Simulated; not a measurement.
# SiCl (quartet): correlated methods under varied settings at distance Si1–Cl2 = 3.239 Å

What do other methods and options give for SiCl (quartet) at this geometry, and how long do they take?

The runs use an electronic-structure code, Gaussian basis; the settings change from run to run.

17 further runs of the same task are left out: 14 that didn't finish, 3 set aside as unsound or not needed.

## 1. The system

The geometry derives from a PBE0/def2-TZVP stationary point (not a proven minimum). One bond is set to the value named and the two fragments are kept rigid.

2 atoms, charge 0, spin multiplicity 4.

Atoms are counted from 1 here; the program's logs count them from 0.

No contacts short enough for the rule that draws bonds.

## 2. MP2 on ROHF/aug-cc-pVDZ

in.yaml

```yaml
crystal:
  periodic: [false, false, false]
  atoms:
    - {symbol: Si, position_ang: [0.000000, 0.000000, 0.000000]}
    - {symbol: Cl, position_ang: [0.000000, 0.000000, 3.239000]}
basis:
  gaussian: {orbitals: aug-cc-pVDZ}
magnetization: {spin_polarized: false, initial_magnetization: 3}
correlation: {method: mp2, electrons: outside_noble_gas}
accuracy: high
scf: {lower_state_search: off}
```

Command:

```console
dft run in.yaml --threads 1 --pin off --events-out ev --progress --plain --max-ram 2393MiB
```

Log:

```text
Functional definition: HF
  name "HF"
  cite "Fock, Z. Phys. 61, 126 (1930) doi:10.1007/BF01340294"
  parent pbe
  exchange = exact_x
  correlation = 0
these checks for a lower state are left out or cut short: stability, starts, cluster_reference, orbital_swaps, neighbouring_geometries, increment
965 factors; integrals over basis functions are off by at most 3.9e-9 eV
mean field evaluation 1: about -20361.7897 eV, gradient 6.0e0 eV
mean field evaluation 2: about -20361.7965 eV, gradient 6.0e0 eV
mean field evaluation 4: about -20362.5778 eV, gradient 6.9e-1 eV
mean field evaluation 8: about -20362.5869 eV, gradient 2.1e-1 eV
mean field -20362.58720231 eV, -748.3112774275 hartree, gradient 7.6e-8 eV, S^2 3.750000; 0 other end points of the search recorded, 0 dependent functions left out
10 core orbitals not correlated: weight in the atoms' cores, before any rotation towards them, 1.000 or more for the frozen orbitals, at most 0.000 for the correlated occupied ones
reference -20362.58720231 eV, -748.3112774275 hartree; 7, 4 occupied and 37, 40 virtual orbitals, 965 factors
second order -4.71958101 eV of doubles, -0.14500949 eV of singles
Total energy: -20367.45179280 eV, -748.4900478308 hartree
Checks for a lower state left out: stability, starts, cluster_reference, orbital_swaps, neighbouring_geometries, increment
```

Run time: 1.5 s. Hardware: 1 thread of Arm Neoverse N1, shared host.

## 3. MP2 on ROHF/6-31G

in.yaml

```yaml
crystal:
  periodic: [false, false, false]
  atoms:
    - {symbol: Si, position_ang: [0.000000, 0.000000, 0.000000]}
    - {symbol: Cl, position_ang: [0.000000, 0.000000, 3.239000]}
basis:
  gaussian: {orbitals: 6-31G, fitting: {mean_field: def2-universal-jkfit}}
magnetization: {spin_polarized: false, initial_magnetization: 3}
correlation: {method: mp2, electrons: valence}
output: {forces: true}
```

Same command.

Log, shortened:

```text
Functional definition: HF
  name "HF"
  cite "Fock, Z. Phys. 61, 126 (1930) doi:10.1007/BF01340294"
  parent pbe
[...]
256 factors; integrals over basis functions are off by at most 1.1e-3 eV
[...]
mean field -20361.47765996 eV, -748.2705024981 hartree, gradient 8.5e-7 eV, S^2 3.750000; 25 other end points of the search recorded, 0 dependent functions left out
[...]
10 core orbitals not correlated: weight in the atoms' cores, before any rotation towards them, 1.000 or more for the frozen orbitals, at most 0.000 for the correlated occupied ones
reference -20361.47765996 eV, -748.2705024981 hartree; 7, 4 occupied and 9, 12 virtual orbitals, 256 factors
second order -1.11152700 eV of doubles, -0.00735381 eV of singles
[...]
Total energy: -20362.59654077 eV, -748.3116206095 hartree
Atom 0 at     0.000000     0.000000     0.000000 Å, force    -0.000000     0.000000    -0.141736 eV/Å
Atom 1 at     0.000000     0.000000     3.239000 Å, force     0.000000    -0.000000     0.141736 eV/Å
Dipole moment:     0.000000    -0.000000     0.121975 e Å
```

Run time: 3.8 s. Hardware: 1 thread of Arm Neoverse N1, shared host.

## 4. MRCISD+Q(11,7)/6-31G

in.yaml

```yaml
crystal:
  periodic: [false, false, false]
  atoms:
    - {symbol: Si, position_ang: [0.000000, 0.000000, 0.000000]}
    - {symbol: Cl, position_ang: [0.000000, 0.000000, 3.239000]}
basis:
  gaussian: {orbitals: 6-31G}
magnetization: {spin_polarized: false, initial_magnetization: 3}
correlation: {method: fic_mrcisd_q, electrons: outside_noble_gas, active_space: {window: {electrons: 11, orbitals: 7}}}
```

The command is unchanged.

Log, shortened:

```text
Functional definition: HF
  name "HF"
  cite "Fock, Z. Phys. 61, 126 (1930) doi:10.1007/BF01340294"
  parent pbe
[...]
280 factors; integrals over basis functions are off by at most 1.5e-4 eV
[...]
mean field -20361.47844210 eV, -748.2705312414 hartree, gradient 1.5e-6 eV, S^2 3.750000; 25 other end points of the search recorded, 0 dependent functions left out
reference -20361.47844210 eV, -748.2705312414 hartree; 17, 14 occupied and 9, 12 virtual orbitals, 280 factors
state -20361.47984839 eV, -748.2705829218 hartree
contracted CI cycle   1: correlation 0.00000000 eV, 0.0000000000 hartree, residual 7.97e0 eV
contracted CI cycle   2: correlation -1.39542216 eV, -0.0512808186 hartree, residual 1.41e0 eV
contracted CI cycle   3: correlation -1.45902674 eV, -0.0536182438 hartree, residual 3.87e-1 eV
contracted CI cycle   4: correlation -1.46459652 eV, -0.0538229293 hartree, residual 1.03e-1 eV
contracted CI cycle   5: correlation -1.46501398 eV, -0.0538382706 hartree, residual 3.38e-2 eV
contracted CI cycle   6: correlation -1.46512162 eV, -0.0538422264 hartree, residual 3.13e-2 eV
contracted CI cycle   7: correlation -1.46518696 eV, -0.0538446277 hartree, residual 1.60e-2 eV
contracted CI cycle   8: correlation -1.46519364 eV, -0.0538448731 hartree, residual 3.83e-3 eV
contracted CI cycle   9: correlation -1.46519409 eV, -0.0538448898 hartree, residual 1.03e-3 eV
contracted CI cycle  10: correlation -1.46519414 eV, -0.0538448914 hartree, residual 4.01e-4 eV
state -20361.47984839 eV, -748.2705829218 hartree; corrected -20363.00922356 eV, -748.3267864226 hartree
Total energy: -20363.00922356 eV, -748.3267864226 hartree
```

It took 3.9 s on 1 thread of Arm Neoverse N1, shared host.

From the report: 8 determinants; active occupations 2.00, 2.00, 2.00, 2.00, 1.00, 1.00, 1.00.

## 5. BCCD on UHF/6-31G

in.yaml

```yaml
crystal:
  periodic: [false, false, false]
  atoms:
    - {symbol: Si, position_ang: [0.000000, 0.000000, 0.000000]}
    - {symbol: Cl, position_ang: [0.000000, 0.000000, 3.239000]}
basis:
  gaussian: {orbitals: 6-31G, point_charges: [{charge: -0.50, position_ang: [3.964, 0.856, -0.841]}]}
magnetization: {spin_polarized: true, initial_magnetization: 3}
correlation: {method: bccd, electrons: outside_noble_gas}
```

Same command.

Log, shortened:

```text
Functional definition: HF
  name "HF"
  cite "Fock, Z. Phys. 61, 126 (1930) doi:10.1007/BF01340294"
  parent pbe
[...]
280 factors; integrals over basis functions are off by at most 1.5e-4 eV
[...]
mean field -20361.46595112 eV, -748.2700722064 hartree, gradient 2.3e-6 eV, S^2 3.751197; 24 other end points of the search recorded, 0 dependent functions left out
determinant -20361.46595112 eV, -748.2700722064 hartree, with singles and doubles -20362.96373582 eV, -748.3251147790 hartree
determinant -20361.45010721 eV, -748.2694899535 hartree, with singles and doubles -20362.94578802 eV, -748.3244552092 hartree
determinant -20361.37877647 eV, -748.2668685969 hartree, with singles and doubles -20362.90833030 eV, -748.3230786636 hartree
determinant -20361.28408360 eV, -748.2633886983 hartree, with singles and doubles -20362.79541144 eV, -748.3189289720 hartree
[...]
determinant -20361.22097674 eV, -748.2610695638 hartree, with singles and doubles -20362.72577810 eV, -748.3163699939 hartree
determinant -20361.15204056 eV, -748.2585362061 hartree, with singles and doubles -20362.66669113 eV, -748.3141985878 hartree
determinant -20361.11488746 eV, -748.2571708547 hartree, with singles and doubles -20362.61816915 eV, -748.3124154378 hartree
determinant -20361.07286803 eV, -748.2556266693 hartree, with singles and doubles -20362.57822405 eV, -748.3109474826 hartree
10 core orbitals not correlated: weight in the atoms' cores, before any rotation towards them, 1.000 or more for the frozen orbitals, at most 0.000 for the correlated occupied ones
reference -20361.46595112 eV, -748.2700722064 hartree; 7, 4 occupied and 9, 12 virtual orbitals, 280 factors
second order -1.10895490 eV of doubles, -0.00000000 eV of singles
cycle   1  -1.50073951 eV  change   -2.0e-4 eV  update   3.8e-3
[...]
cycle  27  -1.49842296 eV  change    5.1e-6 eV  update   1.1e-5
Total energy: -20362.96437408 eV, -748.3251382344 hartree
```

Wall time 11 s (1 thread of Arm Neoverse N1, shared host).

From the report: ⟨S²⟩ of the determinant 3.751 (pure quartet: 3.75); correlation -1.4984 eV; largest double amplitude 0.08.

## 6. MRCISD+Q(relaxed)(7,5)/6-31G

in.yaml

```yaml
crystal:
  periodic: [false, false, false]
  atoms:
    - {symbol: Si, position_ang: [0.000000, 0.000000, 0.000000]}
    - {symbol: Cl, position_ang: [0.000000, 0.000000, 3.239000]}
basis:
  gaussian: {orbitals: 6-31G}
magnetization: {spin_polarized: false, initial_magnetization: 3}
correlation: {method: fic_mrcisd_q_relaxed, electrons: outside_noble_gas, active_space: {window: {electrons: 7, orbitals: 5}}}
```

Launched as before.

Log, shortened:

```text
Functional definition: HF
  name "HF"
  cite "Fock, Z. Phys. 61, 126 (1930) doi:10.1007/BF01340294"
  parent pbe
[...]
280 factors; integrals over basis functions are off by at most 1.5e-4 eV
[...]
mean field -20361.47844210 eV, -748.2705312414 hartree, gradient 1.5e-6 eV, S^2 3.750000; 25 other end points of the search recorded, 0 dependent functions left out
reference -20361.47844210 eV, -748.2705312414 hartree; 17, 14 occupied and 9, 12 virtual orbitals, 280 factors
state -20361.47984838 eV, -748.2705829213 hartree
contracted CI cycle   1: correlation 0.00000000 eV, 0.0000000000 hartree, residual 7.97e0 eV
contracted CI cycle   2: correlation -1.35087742 eV, -0.0496438293 hartree, residual 1.92e0 eV
contracted CI cycle   3: correlation -1.45370255 eV, -0.0534225835 hartree, residual 5.55e-1 eV
contracted CI cycle   4: correlation -1.46323696 eV, -0.0537729664 hartree, residual 1.82e-1 eV
contracted CI cycle   5: correlation -1.46427413 eV, -0.0538110818 hartree, residual 7.81e-2 eV
contracted CI cycle   6: correlation -1.46451473 eV, -0.0538199237 hartree, residual 4.74e-2 eV
contracted CI cycle   7: correlation -1.46469591 eV, -0.0538265819 hartree, residual 5.63e-2 eV
contracted CI cycle   8: correlation -1.46485949 eV, -0.0538325934 hartree, residual 4.68e-2 eV
contracted CI cycle   9: correlation -1.46493744 eV, -0.0538354580 hartree, residual 2.39e-2 eV
contracted CI cycle  10: correlation -1.46495945 eV, -0.0538362668 hartree, residual 1.22e-2 eV
contracted CI cycle  11: correlation -1.46496394 eV, -0.0538364316 hartree, residual 4.73e-3 eV
contracted CI cycle  12: correlation -1.46496462 eV, -0.0538364567 hartree, residual 2.15e-3 eV
contracted CI cycle  13: correlation -1.46496475 eV, -0.0538364617 hartree, residual 1.01e-3 eV
state -20361.47984838 eV, -748.2705829213 hartree; corrected -20363.00902400 eV, -748.3267790886 hartree
WARN: 2 active orbitals are nearly empty or full. The corrections depend on them more than the energy does, and are more stable in an active space without them
Total energy: -20363.00902400 eV, -748.3267790886 hartree
```

Wall time 7 s (1 thread of Arm Neoverse N1, shared host).

From the report: 2 determinants; active occupations 2.00, 2.00, 1.00, 1.00, 1.00. The report marks this result as in doubt.

## 7. CCSDT(Q)/B/STO-3G

in.yaml

```yaml
crystal:
  periodic: [false, false, false]
  atoms:
    - {symbol: Si, position_ang: [0.000000, 0.000000, 0.000000]}
    - {symbol: Cl, position_ang: [0.000000, 0.000000, 3.239000]}
basis:
  gaussian: {orbitals: STO-3G}
magnetization: {spin_polarized: true, initial_magnetization: 3}
hamiltonian: {xc: {name: r2SCAN}, pseudopotentials: {relativity: none}}
correlation: {method: ccsdt_q_b, electrons: outside_noble_gas}
accuracy: high
```

Launched as before.

Log, shortened:

```text
Functional definition: r2SCAN
  name "r2SCAN"
  cite "Furness, Kaplan, Ning, Perdew & Sun, J. Phys. Chem. Lett. 11, 8208 (2020) doi:10.1021/acs.jpclett.0c02405"
  cite "Furness, Kaplan, Ning, Perdew & Sun, J. Phys. Chem. Lett. 11, 9248 (2020) doi:10.1021/acs.jpclett.0c03077"
  parent r2scan
[...]
273 factors; integrals over basis functions are off by at most 7.1e-9 eV
[...]
mean field -20164.65537209 eV, -741.0374168300 hartree, gradient 1.3e-8 eV, S^2 3.752092; 15 other end points of the search recorded, 0 dependent functions left out
10 core orbitals not correlated: weight in the atoms' cores, before any rotation towards them, 1.000 or more for the frozen orbitals, at most 0.000 for the correlated occupied ones
reference -20136.25817521 eV, -739.9938390930 hartree; 7, 4 occupied and 1, 4 virtual orbitals, 273 factors
second order -0.20247729 eV of doubles, -0.18627717 eV of singles
cycle   1  -0.57923885 eV  change   -1.9e-1 eV  update   8.0e-2
[...]
cycle  46  -0.74450939 eV  change  -2.0e-10 eV  update  6.6e-10
perturbative correction -0.00000153 eV, -0.0000000561 hartree
Total energy: -20137.00268613 eV, -740.0211993645 hartree
```

Run time: 58 s. Hardware: 1 thread of Arm Neoverse N1, shared host.

From the report: ⟨S²⟩ of the determinant 3.752 (pure quartet: 3.75); correlation -0.7445 eV; T1 0.057; largest double amplitude 0.13. The orbitals are Kohn-Sham ones, so correlation energy and T1 don't compare with those on Hartree-Fock orbitals.

## 8. The runs in one table

Where basis and cores are those of an earlier FCI/6-31G run (-20363.0112 eV), and the state is the same kind, the miss against it is given. † marks a result that the program doubts.

```tsv
level	correlated	functions	energy (eV)	from FCI (meV)	time
MP2 on ROHF/aug-cc-pVDZ	outside noble gas	54	-20367.4518		1.5 s
MP2 on ROHF/6-31G	valence	26	-20362.5965	414.7	3.8 s
MRCISD+Q(11,7)/6-31G	outside noble gas	26	-20363.0092	2.0	3.9 s
BCCD on UHF/6-31G (beside a point charge)	outside noble gas	26	-20362.9644		11 s
MRCISD+Q(relaxed)(7,5)/6-31G †	outside noble gas	26	-20363.0090	2.2	7 s
CCSDT(Q)/B/STO-3G (on r2SCAN orbitals)	outside noble gas	18	-20137.0027		58 s
```

## 9. Summary of results

| quantity | value |
| --- | --- |
| runs | 6 |
| quickest | MP2 on ROHF/aug-cc-pVDZ, 1.5 s |
| slowest | CCSDT(Q)/B/STO-3G (on r2SCAN orbitals), 58 s |

**Reading.** Total energies in different bases, with other cores or another treatment of relativity can't be set against each other. CCSDT(Q)/B/STO-3G (on r2SCAN orbitals) took 40 times as long as MP2 on ROHF/aug-cc-pVDZ; the jobs differ in more than the method. Among the correlated runs with a miss given, it spans +2 to +415 meV.
